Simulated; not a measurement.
# BNH (quartet): correlated methods under varied settings at scale of all distances = 1.970

What do other methods and options give for BNH (quartet) at this geometry, and how long do they take?

Program: an electronic-structure code, Gaussian basis. Level of theory: the settings change from run to run. These are calculated values, not measurements.

22 further runs of the same task are left out: 16 that didn't finish, 6 set aside as unsound or not needed.

**1. What is computed**

The geometry derives from a PBE0/def2-TZVP stationary point (not a proven minimum). All distances are scaled together.

3 atoms, charge 0, spin multiplicity 4.

Atoms are counted from 1 here; the program's logs count them from 0.

No contacts short enough for the rule that draws bonds.

Coordinates:

```xyz
3
charge 0, multiplicity 4
B     0.0000    0.1571    1.7016
N     0.0000   -0.2317   -1.1582
H     0.0000    1.5347   -2.1565
```

**2. MRCISD+Q(5,4)/6-31G**

Input file in.yaml:

```yaml
crystal:
  periodic: [false, false, false]
  atoms:
    - {symbol: B, position_ang: [0.000000, 0.157111, 1.701637]}
    - {symbol: N, position_ang: [0.000000, -0.231706, -1.158216]}
    - {symbol: H, position_ang: [0.000000, 1.534718, -2.156497]}
basis:
  gaussian: {orbitals: 6-31G}
magnetization: {spin_polarized: false, initial_magnetization: 3}
correlation: {method: fic_mrcisd_q, electrons: all, active_space: {window: {electrons: 5, orbitals: 4}}}
```

On the command line:

```sh
$ dft run in.yaml --threads 1 --pin off --events-out ev --progress --plain --max-ram 2393MiB
```

Output:

```text
Functional definition: HF
  name "HF"
  cite "Fock, Z. Phys. 61, 126 (1930) doi:10.1007/BF01340294"
  parent pbe
  exchange = exact_x
  correlation = 0
290 factors; integrals over basis functions are off by at most 2.1e-4 eV
mean field evaluation 1: about -2154.5448 eV, gradient 1.3e1 eV
mean field evaluation 2: about -2154.5467 eV, gradient 1.3e1 eV
mean field evaluation 4: about -2156.1782 eV, gradient 1.1e1 eV
mean field evaluation 8: about -2157.4697 eV, gradient 4.8e0 eV
mean field evaluation 16: about -2157.6843 eV, gradient 7.2e-4 eV
mean field evaluation 32: about -2151.5034 eV, gradient 3.0e1 eV
mean field evaluation 64: about -2156.8486 eV, gradient 3.4e-3 eV
mean field evaluation 96: about -2156.7962 eV, gradient 4.3e-2 eV
mean field evaluation 128: about -2157.6840 eV, gradient 9.1e-2 eV
mean field evaluation 160: about -2156.7416 eV, gradient 1.4e-1 eV
mean field evaluation 192: about -2156.1800 eV, gradient 7.5e-1 eV
mean field evaluation 224: about -2157.6305 eV, gradient 3.2e-1 eV
mean field evaluation 256: about -2157.1509 eV, gradient 2.3e-1 eV
mean field -2157.68428676 eV, -79.2934350074 hartree, gradient 3.8e-6 eV, S^2 3.750000; 17 other end points of the search recorded, 0 dependent functions left out
[... 1 line left out ...]
state -2157.68428676 eV, -79.2934350074 hartree
contracted CI cycle   1: correlation 0.00000000 eV, 0.0000000000 hartree, residual 1.35e1 eV
contracted CI cycle   2: correlation -3.88382090 eV, -0.1427277856 hartree, residual 4.53e0 eV
contracted CI cycle   3: correlation -4.45263163 eV, -0.1636311942 hartree, residual 2.24e0 eV
contracted CI cycle   4: correlation -4.57530407 eV, -0.1681393234 hartree, residual 1.24e0 eV
contracted CI cycle   5: correlation -4.61314729 eV, -0.1695300360 hartree, residual 4.50e-1 eV
contracted CI cycle   6: correlation -4.61728411 eV, -0.1696820612 hartree, residual 1.58e-1 eV
contracted CI cycle   7: correlation -4.61772567 eV, -0.1696982885 hartree, residual 5.10e-2 eV
contracted CI cycle   8: correlation -4.61780822 eV, -0.1697013221 hartree, residual 2.90e-2 eV
contracted CI cycle   9: correlation -4.61782218 eV, -0.1697018350 hartree, residual 1.00e-2 eV
contracted CI cycle  10: correlation -4.61782397 eV, -0.1697019009 hartree, residual 3.67e-3 eV
contracted CI cycle  11: correlation -4.61782420 eV, -0.1697019093 hartree, residual 1.49e-3 eV
contracted CI cycle  12: correlation -4.61782426 eV, -0.1697019114 hartree, residual 8.83e-4 eV
contracted CI cycle  13: correlation -4.61782428 eV, -0.1697019121 hartree, residual 4.56e-4 eV
state -2157.68428676 eV, -79.2934350074 hartree; corrected -2163.72431047 eV, -79.5154017848 hartree
state -2157.15480183 eV, -79.2739767950 hartree
contracted CI cycle   1: correlation 0.00000000 eV, 0.0000000000 hartree, residual 1.37e1 eV
contracted CI cycle   2: correlation -3.80180574 eV, -0.1397137840 hartree, residual 3.89e0 eV
contracted CI cycle   3: correlation -4.29982977 eV, -0.1580158296 hartree, residual 2.08e0 eV
contracted CI cycle   4: correlation -4.43524304 eV, -0.1629921753 hartree, residual 1.13e0 eV
contracted CI cycle   5: correlation -4.47182388 eV, -0.1643364964 hartree, residual 5.00e-1 eV
contracted CI cycle   6: correlation -4.47715713 eV, -0.1645324896 hartree, residual 2.20e-1 eV
contracted CI cycle   7: correlation -4.47845643 eV, -0.1645802382 hartree, residual 1.05e-1 eV
contracted CI cycle   8: correlation -4.47896930 eV, -0.1645990858 hartree, residual 9.25e-2 eV
contracted CI cycle   9: correlation -4.47925239 eV, -0.1646094891 hartree, residual 4.91e-2 eV
contracted CI cycle  10: correlation -4.47931754 eV, -0.1646118833 hartree, residual 2.16e-2 eV
contracted CI cycle  11: correlation -4.47932716 eV, -0.1646122371 hartree, residual 9.37e-3 eV
contracted CI cycle  12: correlation -4.47932987 eV, -0.1646123367 hartree, residual 5.68e-3 eV
contracted CI cycle  13: correlation -4.47933070 eV, -0.1646123670 hartree, residual 2.88e-3 eV
contracted CI cycle  14: correlation -4.47933091 eV, -0.1646123746 hartree, residual 1.38e-3 eV
[... 258 lines left out ...]
contracted CI cycle 254: correlation -2.75624801 eV, -0.1012902462 hartree, residual 3.28e-1 eV
contracted CI cycle 255: correlation -2.75878767 eV, -0.1013835768 hartree, residual 2.03e-1 eV
contracted CI cycle 256: correlation -2.76008692 eV, -0.1014313234 hartree, residual 1.72e-1 eV
contracted CI cycle 257: correlation -2.76206979 eV, -0.1015041927 hartree, residual 2.25e-1 eV
contracted CI cycle 258: correlation -2.76421536 eV, -0.1015830407 hartree, residual 2.39e-1 eV
contracted CI cycle 259: correlation -2.76836271 eV, -0.1017354531 hartree, residual 3.33e-1 eV
contracted CI cycle 260: correlation -2.77676588 eV, -0.1020442638 hartree, residual 5.73e-1 eV
contracted CI cycle 261: correlation -2.80655607 eV, -0.1031390332 hartree, residual 8.66e-1 eV
contracted CI cycle 262: correlation -2.74103109 eV, -0.1007310346 hartree, residual 7.33e-1 eV
contracted CI cycle 263: correlation -2.75140273 eV, -0.1011121853 hartree, residual 3.66e-1 eV
contracted CI cycle 264: correlation -2.75443070 eV, -0.1012234612 hartree, residual 1.97e-1 eV
contracted CI cycle 265: correlation 2.08261422 eV, 0.0765346610 hartree, residual 1.70e1 eV
contracted CI cycle 266: correlation -2.58779656 eV, -0.0950997693 hartree, residual 3.53e0 eV
contracted CI cycle 267: correlation -2.88305473 eV, -0.1059503073 hartree, residual 1.57e0 eV
contracted CI cycle 268: correlation -2.99132777 eV, -0.1099292678 hartree, residual 1.43e0 eV
contracted CI cycle 269: correlation -3.08171854 eV, -0.1132510674 hartree, residual 1.25e0 eV
contracted CI cycle 270: correlation -3.14401895 eV, -0.1155405654 hartree, residual 9.23e-1 eV
contracted CI cycle 271: correlation -3.18844304 eV, -0.1171731204 hartree, residual 9.20e-1 eV
contracted CI cycle 272: correlation -1.95811577 eV, -0.0719594274 hartree, residual 4.00e0 eV
contracted CI cycle 273: correlation -2.24850576 eV, -0.0826310626 hartree, residual 1.78e0 eV
contracted CI cycle 274: correlation -2.34135434 eV, -0.0860431850 hartree, residual 1.19e0 eV
contracted CI cycle 275: correlation -2.42208126 eV, -0.0890098444 hartree, residual 1.74e0 eV
contracted CI cycle 276: correlation -2.55632895 eV, -0.0939433563 hartree, residual 1.67e0 eV
contracted CI cycle 277: correlation -2.66456504 eV, -0.0979209592 hartree, residual 1.32e0 eV
contracted CI cycle 278: correlation -2.71423227 eV, -0.0997461962 hartree, residual 1.13e0 eV
contracted CI cycle 279: correlation -2.77457096 eV, -0.1019636020 hartree, residual 1.26e0 eV
contracted CI cycle 280: correlation -2.85119145 eV, -0.1047793532 hartree, residual 1.41e0 eV
contracted CI cycle 281: correlation -2.93187589 eV, -0.1077444518 hartree, residual 1.21e0 eV
contracted CI cycle 282: correlation -2.98963688 eV, -0.1098671290 hartree, residual 1.09e0 eV
contracted CI cycle 283: correlation -3.05818556 eV, -0.1123862465 hartree, residual 1.44e0 eV
contracted CI cycle 284: correlation 3.52383537 eV, 0.1294985613 hartree, residual 1.76e1 eV
contracted CI cycle 285: correlation -1.46517406 eV, -0.0538441535 hartree, residual 7.35e0 eV
contracted CI cycle 286: correlation -2.79253196 eV, -0.1026236567 hartree, residual 1.71e0 eV
contracted CI cycle 287: correlation -2.88209114 eV, -0.1059148957 hartree, residual 1.22e0 eV
contracted CI cycle 288: correlation -2.94260280 eV, -0.1081386585 hartree, residual 1.23e0 eV
contracted CI cycle 289: correlation -3.02027370 eV, -0.1109930114 hartree, residual 1.27e0 eV
contracted CI cycle 290: correlation -3.08632921 eV, -0.1134205065 hartree, residual 1.14e0 eV
contracted CI cycle 291: correlation -3.13392176 eV, -0.1151695006 hartree, residual 8.76e-1 eV
contracted CI cycle 292: correlation -3.17427299 eV, -0.1166523807 hartree, residual 1.01e0 eV
contracted CI cycle 293: correlation -3.21689560 eV, -0.1182187329 hartree, residual 9.81e-1 eV
contracted CI cycle 294: correlation -2.21480240 eV, -0.0813924869 hartree, residual 4.27e0 eV
contracted CI cycle 295: correlation -2.57892712 eV, -0.0947738237 hartree, residual 1.79e0 eV
contracted CI cycle 296: correlation -2.67943698 eV, -0.0984674927 hartree, residual 1.17e0 eV
contracted CI cycle 297: correlation -2.73032804 eV, -0.1003377047 hartree, residual 9.04e-1 eV
contracted CI cycle 298: correlation -2.74979692 eV, -0.1010531730 hartree, residual 4.40e-1 eV
contracted CI cycle 299: correlation -2.75558708 eV, -0.1012659572 hartree, residual 2.84e-1 eV
contracted CI cycle 300: correlation -2.75773539 eV, -0.1013449064 hartree, residual 1.49e-1 eV
state -2156.84857116 eV, -79.2627230257 hartree; corrected -2161.99927012 eV, -79.4520077210 hartree
state -2157.68428676 eV, -79.2934350074 hartree; corrected -2163.72431047 eV, -79.5154017848 hartree
WARN: 1 active orbitals are nearly empty or full. The corrections depend on them more than the energy does, and are more stable in an active space without them
Total energy: -2163.72431047 eV, -79.5154017848 hartree
```

Wall time 4.4 s (1 thread of Arm Neoverse V1, shared host).

From the report: 2 determinants; active occupations 2.00, 1.00, 1.00, 1.00. The report marks this result as in doubt.

**3. CCSD(T)/6-31G**

Input file in.yaml:

```yaml
crystal:
  periodic: [false, false, false]
  atoms:
    - {symbol: B, position_ang: [0.000000, 0.157111, 1.701637]}
    - {symbol: N, position_ang: [0.000000, -0.231706, -1.158216]}
    - {symbol: H, position_ang: [0.000000, 1.534718, -2.156497]}
basis:
  gaussian: {orbitals: 6-31G}
magnetization: {spin_polarized: true, initial_magnetization: 3}
hamiltonian: {xc: {name: r2SCAN}}
correlation: {method: ccsd_t, electrons: all, diis_vectors: 2}
```

Launched as before.

Output (excerpt; [...] marks lines left out):

```text
Functional definition: r2SCAN
  name "r2SCAN"
  cite "Furness, Kaplan, Ning, Perdew & Sun, J. Phys. Chem. Lett. 11, 8208 (2020) doi:10.1021/acs.jpclett.0c02405"
  cite "Furness, Kaplan, Ning, Perdew & Sun, J. Phys. Chem. Lett. 11, 9248 (2020) doi:10.1021/acs.jpclett.0c03077"
  parent r2scan
[...]
290 factors; integrals over basis functions are off by at most 2.1e-4 eV
[...]
mean field -2168.90677497 eV, -79.7058538425 hartree, gradient 1.3e-10 eV, S^2 4.405437; 15 other end points of the search recorded, 0 dependent functions left out
reference -2160.06138024 eV, -79.3807915816 hartree; 8, 5 occupied and 12, 15 virtual orbitals, 290 factors
second order -1.82267511 eV of doubles, -0.30172992 eV of singles
cycle   1  -2.50467097 eV  change   -3.7e-1 eV  update   6.9e-2
[...]
cycle  60  -2.95111836 eV  change    1.3e-5 eV  update   8.4e-6
perturbative correction -0.06442596 eV, -0.0023676102 hartree
Total energy: -2163.07692456 eV, -79.4916107912 hartree
```

Run time: 17 s. Hardware: 1 thread of Arm Neoverse V1, shared host.

From the report: ⟨S²⟩ of the determinant 4.405 (pure quartet: 3.75); correlation -3.0155 eV; T1 0.020; largest double amplitude 0.16. The determinant is far from a pure spin state, so its energy mixes those of several spin states (harmless only where they are near-degenerate, as at dissociation). The orbitals are Kohn-Sham ones, so correlation energy and T1 don't compare with those on Hartree-Fock orbitals.

**4. CASSCF(5,7)/6-31G**

Input file in.yaml:

```yaml
crystal:
  periodic: [false, false, false]
  atoms:
    - {symbol: B, position_ang: [0.000000, 0.157111, 1.701637]}
    - {symbol: N, position_ang: [0.000000, -0.231706, -1.158216]}
    - {symbol: H, position_ang: [0.000000, 1.534718, -2.156497]}
basis:
  gaussian: {orbitals: 6-31G}
magnetization: {spin_polarized: false, initial_magnetization: 3}
correlation: {active_space: {window: {electrons: 5, orbitals: 7}}}
```

The command is unchanged.

Output (excerpt; [...] marks lines left out):

```text
Functional definition: HF
  name "HF"
  cite "Fock, Z. Phys. 61, 126 (1930) doi:10.1007/BF01340294"
  parent pbe
[...]
290 factors; integrals over basis functions are off by at most 2.1e-4 eV
[...]
mean field -2157.68428676 eV, -79.2934350074 hartree, gradient 3.8e-6 eV, S^2 3.750000; 17 other end points of the search recorded, 0 dependent functions left out
reference -2157.68428676 eV, -79.2934350074 hartree; 8, 5 occupied and 12, 15 virtual orbitals, 290 factors
state -2160.94565383 eV, -79.4132880367 hartree
Total energy: -2160.94565383 eV, -79.4132880367 hartree
```

Wall time 3.6 s (1 thread of Arm Neoverse V1, shared host).

From the report: 245 determinants; active occupations 1.52, 1.00, 1.00, 1.00, 0.48, 0.00, 0.00.

(Continued in part 2 of 2.)
